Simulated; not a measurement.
Question: Au (fcc (Cu type), Fm-3m) is relaxed with plane-wave PAW LDA. What lattice parameters of the conventional cell result?

Answer: a = 4.046 Å.

Measured, for comparison: a (Å) 4.062 [static lattice; 0 K; as given in Daniel Mejia-Rodriguez, S. B. Trickey, Physical review. B. (2018), arXiv:1807.09216] against 4.046. The calculation is for a static lattice.

The LDA relaxation kept the symmetry of its start. Spin–orbit coupling is left out wherever it is not named.

Potentials: the earlier of the program's two PAW sets. The files were generated under PBE; for other functionals the program regenerates the frozen cores, and for LDA and PBEsol the local potential too.
